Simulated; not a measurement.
# BCl2 (doublet): one geometry, many settings at distance B1–Cl2 = 5.709 Å

What do other methods and options give for BCl2 (doublet) at this geometry, and how long do they take?

Computed with an electronic-structure code, Gaussian basis. Level: the settings change from run to run.

36 further runs of the same task are left out: 12 for a known fault of the program, 1 for a mislabelled method, 18 that didn't finish, 5 set aside as unsound or not needed.

## 1. The system

The geometry derives from a PBE0/def2-TZVP stationary point (not a proven minimum). One bond is set to the value named and the two fragments are kept rigid.

3 atoms, charge 0, spin multiplicity 2.

Atoms are counted from 1 here; the program's logs count them from 0.

Bond lengths: B1–Cl3 1.720 Å.

## 2. HF/cc-pVDZ

The input, in.yaml:

```yaml
crystal:
  periodic: [false, false, false]
  atoms:
    - {symbol: B, position_ang: [0.000000, -1.477389, 1.538117]}
    - {symbol: Cl, position_ang: [0.000000, 1.139498, -3.535795]}
    - {symbol: Cl, position_ang: [0.000000, -0.688985, 3.066763]}
basis:
  gaussian: {orbitals: cc-pVDZ}
magnetization: {spin_polarized: false, initial_magnetization: 1}
hamiltonian: {xc: hf}
accuracy: high
output: {orbitals: {seedname: orbitals}}
```

Launch:

```console
$ dft run in.yaml --threads 1 --pin off --events-out ev --progress --plain --max-ram 2393MiB
```

Output:

```text
Functional definition: HF
  name "HF"
  cite "Fock, Z. Phys. 61, 126 (1930) doi:10.1007/BF01340294"
  parent pbe
  exchange = exact_x
  correlation = 0
952 factors; integrals over basis functions are off by at most 3.5e-9 eV
mean field evaluation 1: about -25669.1641 eV, gradient 2.5e1 eV
mean field evaluation 2: about -25669.1805 eV, gradient 2.5e1 eV
mean field evaluation 4: about -25676.2624 eV, gradient 1.1e1 eV
mean field evaluation 8: about -25676.7703 eV, gradient 3.2e-1 eV
mean field evaluation 16: about -25676.7759 eV, gradient 2.5e-8 eV
mean field evaluation 32: about -25676.7822 eV, gradient 3.6e-3 eV
mean field evaluation 64: about -25676.7791 eV, gradient 6.6e-3 eV
mean field evaluation 96: about -25676.7720 eV, gradient 6.9e-1 eV
mean field evaluation 128: about -25676.7713 eV, gradient 6.5e-1 eV
mean field evaluation 160: about -25676.7800 eV, gradient 7.4e-3 eV
mean field evaluation 192: about -25676.7764 eV, gradient 8.7e-3 eV
mean field -25676.78222269 eV, -943.6043423358 hartree, gradient 2.0e-8 eV, S^2 0.750000; 3 other end points of the search recorded, 0 dependent functions left out
reference -25676.78222269 eV, -943.6043423358 hartree; 20, 19 occupied and 30, 31 virtual orbitals, 952 factors
Total energy: -25676.78222269 eV, -943.6043423358 hartree
```

Wall time 2.6 s (1 thread of Arm Neoverse V1, shared host).

## 3. HF/cc-pVDZ

Edit in.yaml of step 2 so:

```diff
@@ -10,3 +10,2 @@
 hamiltonian: {xc: hf}
-accuracy: high
 output: {orbitals: {seedname: orbitals}}
```

Same command.

Output, cut to the lines that bear on the results:

```text
Functional definition: HF
  name "HF"
  cite "Fock, Z. Phys. 61, 126 (1930) doi:10.1007/BF01340294"
  parent pbe
[...]
523 factors; integrals over basis functions are off by at most 6.3e-4 eV
[...]
mean field -25676.78220326 eV, -943.6043416219 hartree, gradient 7.9e-6 eV, S^2 0.750000; 3 other end points of the search recorded, 0 dependent functions left out
reference -25676.78220326 eV, -943.6043416219 hartree; 20, 19 occupied and 30, 31 virtual orbitals, 523 factors
Total energy: -25676.78220326 eV, -943.6043416219 hartree
```

Wall time 1.5 s (1 thread of Arm Neoverse V1, shared host).

## 4. BCCD on ROHF/6-31G

Edit in.yaml of step 3 so:

```diff
@@ -7,5 +7,5 @@
 basis:
-  gaussian: {orbitals: cc-pVDZ}
+  gaussian: {orbitals: 6-31G, point_charges: [{charge: 1.00, position_ang: [3.131, 0.519, -0.821]}]}
 magnetization: {spin_polarized: false, initial_magnetization: 1}
-hamiltonian: {xc: hf}
-output: {orbitals: {seedname: orbitals}}
+correlation: {method: bccd, electrons: outside_noble_gas}
+scf: {lower_state_search: light}
```

Same command.

Output, cut to the lines that bear on the results:

```text
Functional definition: HF
  name "HF"
  cite "Fock, Z. Phys. 61, 126 (1930) doi:10.1007/BF01340294"
  parent pbe
[...]
406 factors; integrals over basis functions are off by at most 2.3e-4 eV
[...]
mean field -25674.34559540 eV, -943.5147979346 hartree, gradient 7.2e-10 eV, S^2 0.750000; 12 other end points of the search recorded, 0 dependent functions left out
[...]
determinant -25674.34559540 eV, -943.5147979346 hartree, with singles and doubles -25678.07368491 eV, -943.6518026969 hartree
determinant -25674.34004923 eV, -943.5145941166 hartree, with singles and doubles -25678.06879648 eV, -943.6516230505 hartree
determinant -25674.21058171 eV, -943.5098362727 hartree, with singles and doubles -25677.93759663 eV, -943.6468015448 hartree
determinant -25674.34559540 eV, -943.5147979346 hartree, with singles and doubles -25678.07366704 eV, -943.6518020402 hartree
determinant -25674.34004923 eV, -943.5145941166 hartree, with singles and doubles -25678.06876235 eV, -943.6516217961 hartree
determinant -25674.21058171 eV, -943.5098362727 hartree, with singles and doubles -25677.93757263 eV, -943.6468006629 hartree
11 core orbitals not correlated: weight in the atoms' cores, before any rotation towards them, 1.000 or more for the frozen orbitals, at most 0.000 for the correlated occupied ones
reference -25674.34559540 eV, -943.5147979346 hartree; 9, 8 occupied and 15, 16 virtual orbitals, 406 factors
second order -2.99944302 eV of doubles, -0.00220792 eV of singles
cycle   1  -3.70986666 eV  change    1.8e-2 eV  update   1.2e-2
[...]
cycle   7  -3.70445724 eV  change   -1.4e-5 eV  update   7.6e-6
Total energy: -25678.05005264 eV, -943.6509342271 hartree
```

Run time: 6 s. Hardware: 1 thread of Arm Neoverse V1, shared host.

From the report: correlation -3.7045 eV; largest double amplitude 0.13.

## 5. NEVPT2(15,9)/6-31G

The input, in.yaml:

```yaml
crystal:
  periodic: [false, false, false]
  atoms:
    - {symbol: B, position_ang: [0.000000, -1.477389, 1.538117]}
    - {symbol: Cl, position_ang: [0.000000, 1.139498, -3.535795]}
    - {symbol: Cl, position_ang: [0.000000, -0.688985, 3.066763]}
basis:
  gaussian: {orbitals: 6-31G}
magnetization: {spin_polarized: false, initial_magnetization: 1}
correlation: {method: sc_nevpt2, electrons: outside_noble_gas, active_space: {window: {electrons: 15, orbitals: 9}}}
scf: {lower_state_search: light}
```

The command is unchanged.

Output, cut to the lines that bear on the results:

```text
Functional definition: HF
  name "HF"
  cite "Fock, Z. Phys. 61, 126 (1930) doi:10.1007/BF01340294"
  parent pbe
[...]
406 factors; integrals over basis functions are off by at most 2.3e-4 eV
[...]
mean field -25674.27429082 eV, -943.5121775394 hartree, gradient 1.3e-6 eV, S^2 0.750000; 11 other end points of the search recorded, 0 dependent functions left out
reference -25674.27429082 eV, -943.5121775394 hartree; 20, 19 occupied and 15, 16 virtual orbitals, 406 factors
state -25674.77341277 eV, -943.5305199329 hartree
state -25674.77341277 eV, -943.5305199329 hartree; corrected -25677.05211631 eV, -943.6142607433 hartree
WARN: 4 active orbitals are nearly empty or full. The corrections depend on them more than the energy does, and are more stable in an active space without them
Total energy: -25677.05211631 eV, -943.6142607433 hartree
```

Run time: 7.5 s. Hardware: 1 thread of Arm Neoverse V1, shared host.

From the report: 232 determinants; active occupations 2.00, 2.00, 2.00, 2.00, 2.00, 2.00, 1.92, 1.00, 0.08. The report marks this result as in doubt.

## 6. CCSD(T) on ROHF/def2-SVP

The input, in.yaml:

```yaml
crystal:
  periodic: [false, false, false]
  atoms:
    - {symbol: B, position_ang: [0.000000, -1.477389, 1.538117]}
    - {symbol: Cl, position_ang: [0.000000, 1.139498, -3.535795]}
    - {symbol: Cl, position_ang: [0.000000, -0.688985, 3.066763]}
basis:
  gaussian: {orbitals: def2-SVP}
magnetization: {spin_polarized: false, initial_magnetization: 1}
correlation: {method: ccsd_t, electrons: outside_noble_gas}
scf: {lower_state_search: light}
```

Launched as before.

Output, cut to the lines that bear on the results:

```text
Functional definition: HF
  name "HF"
  cite "Fock, Z. Phys. 61, 126 (1930) doi:10.1007/BF01340294"
  parent pbe
[...]
464 factors; integrals over basis functions are off by at most 7.7e-4 eV
[...]
mean field -25667.88378057 eV, -943.2773306196 hartree, gradient 2.1e-6 eV, S^2 0.750000; 13 other end points of the search recorded, 0 dependent functions left out
[...]
determinant -25667.88378057 eV, -943.2773306196 hartree, with singles and doubles -25677.47385542 eV, -943.6297593696 hartree
determinant -25667.87691413 eV, -943.2770782825 hartree, with singles and doubles -25677.46787179 eV, -943.6295394756 hartree
determinant -25667.87539181 eV, -943.2770223382 hartree, with singles and doubles -25677.46670508 eV, -943.6294965997 hartree
determinant -25667.88378057 eV, -943.2773306196 hartree, with singles and doubles -25677.47391533 eV, -943.6297615713 hartree
determinant -25667.87691413 eV, -943.2770782825 hartree, with singles and doubles -25677.46791961 eV, -943.6295412329 hartree
determinant -25667.87539181 eV, -943.2770223382 hartree, with singles and doubles -25677.46675400 eV, -943.6294983973 hartree
[...]
11 core orbitals not correlated: weight in the atoms' cores, before any rotation towards them, 1.000 or more for the frozen orbitals, at most 0.000 for the correlated occupied ones
reference -25667.88378057 eV, -943.2773306196 hartree; 9, 8 occupied and 30, 31 virtual orbitals, 464 factors
second order -8.32002187 eV of doubles, -0.07348006 eV of singles
cycle   1  -9.59013181 eV  change    2.9e-6 eV  update   6.1e-6
perturbative correction -0.22104204 eV, -0.0081231450 hartree
Total energy: -25677.69495442 eV, -943.6378846081 hartree
```

Run time: 18 s. Hardware: 1 thread of Arm Neoverse V1, shared host.

From the report: correlation -9.8112 eV; T1 0.015; largest double amplitude 0.12.

## 7. CCSDT/6-31G

The input, in.yaml:

```yaml
crystal:
  periodic: [false, false, false]
  atoms:
    - {symbol: B, position_ang: [0.000000, -1.477389, 1.538117]}
    - {symbol: Cl, position_ang: [0.000000, 1.139498, -3.535795]}
    - {symbol: Cl, position_ang: [0.000000, -0.688985, 3.066763]}
basis:
  gaussian: {orbitals: 6-31G}
magnetization: {spin_polarized: true, initial_magnetization: 1}
hamiltonian: {xc: {name: PBE0}}
correlation: {method: ccsdt, electrons: outside_noble_gas}
scf: {lower_state_search: full}
```

Launched as before.

Output, cut to the lines that bear on the results:

```text
Functional definition: PBE0
  name "PBE0"
  cite "Adamo & Barone, J. Chem. Phys. 110, 6158 (1999) doi:10.1063/1.478522"
  cite "Perdew, Burke & Ernzerhof, Phys. Rev. Lett. 77, 3865 (1996) doi:10.1103/PhysRevLett.77.3865"
  parent pbe
[...]
667 factors; integrals over basis functions are off by at most 5.6e-8 eV
[...]
mean field -25706.68443023 eV, -944.7032281944 hartree, gradient 7.6e-9 eV, S^2 0.750196; 9 other end points of the search recorded, 0 dependent functions left out
11 core orbitals not correlated: weight in the atoms' cores, before any rotation towards them, 1.000 or more for the frozen orbitals, at most 0.000 for the correlated occupied ones
reference -25674.01961663 eV, -943.5028184354 hartree; 9, 8 occupied and 15, 16 virtual orbitals, 667 factors
second order -3.16917304 eV of doubles, -0.15462652 eV of singles
cycle   1  -3.53495760 eV  change   -2.2e-1 eV  update   1.1e-1
[...]
cycle  52  -4.02498390 eV  change   -1.5e-8 eV  update   1.8e-6
Total energy: -25678.04460053 eV, -943.6507338656 hartree
```

Wall time 30 s (1 thread of Arm Neoverse V1, shared host).

From the report: ⟨S²⟩ of the determinant 0.750 (pure doublet: 0.75); correlation -4.0250 eV; T1 0.019; largest double amplitude 0.14. The orbitals are Kohn-Sham ones, so correlation energy and T1 don't compare with those on Hartree-Fock orbitals.

## 8. All runs side by side

 † marks a result that the program doubts.

```csv
level,correlated,functions,energy (eV),time
HF/cc-pVDZ,,50,-25676.7822,2.6 s
HF/cc-pVDZ,,50,-25676.7822,1.5 s
BCCD on ROHF/6-31G (beside a point charge),outside noble gas,35,-25678.0501,6 s
"NEVPT2(15,9)/6-31G †",outside noble gas,35,-25677.0521,7.5 s
CCSD(T) on ROHF/def2-SVP,outside noble gas,50,-25677.6950,18 s
CCSDT/6-31G (on PBE0 orbitals),outside noble gas,35,-25678.0446,30 s
```

## 9. Summary of results

| quantity | value |
| --- | --- |
| runs | 6 |
| quickest | HF/cc-pVDZ, 1.5 s |
| slowest | CCSDT/6-31G (on PBE0 orbitals), 30 s |

What this shows: Total energies in different bases, with other cores or another treatment of relativity can't be set against each other. CCSDT/6-31G (on PBE0 orbitals) took 20 times as long as HF/cc-pVDZ; the jobs differ in more than the method.
